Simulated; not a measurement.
AlRu (CsCl type, space group No. 221), r²SCAN in a plane-wave PAW code, all energies at zero smearing, with the estimated change up to a 700 eV cutoff added, with one set of potentials and settings (totals compare only within such a set). Cell of 2 atoms (1 Ru, 1 Al): -6432.584 eV.

```csv
element,reference phase,E (eV/atom)
Ru,"P6_3/mmc, 2 atoms in the cell",-5890.7404
Al,"Fm-3m, 1 atoms in the cell",-540.4106
```

Formation energy per atom, worked out: (-6432.584 − 1×(-5890.7404) − 1×(-540.4106))/2 = -0.716 eV/atom (-69 kJ per mol of atoms), at 0 K, without zero-point energy or fitted corrections.

Measured, for comparison: ΔH_f (eV/atom) -0.64 [room temperature; 298 K; as given in Amanda Wang, Ryan Kingsbury, Matthew McDermott et al., Scientific Reports (2021), doi:10.1038/s41598-021-94550-5] against -0.72. The calculation is for a static lattice.

Space group Pm-3m (CsCl type). The r²SCAN relaxation kept the symmetry of its start. The run is not spin-polarised. The references are the lowest solids computed at this level, not always the standard phases.

Potentials: the earlier of the program's two PAW sets. The files were generated under PBE; for other functionals the program regenerates the frozen cores, and for LDA and PBEsol the local potential too.
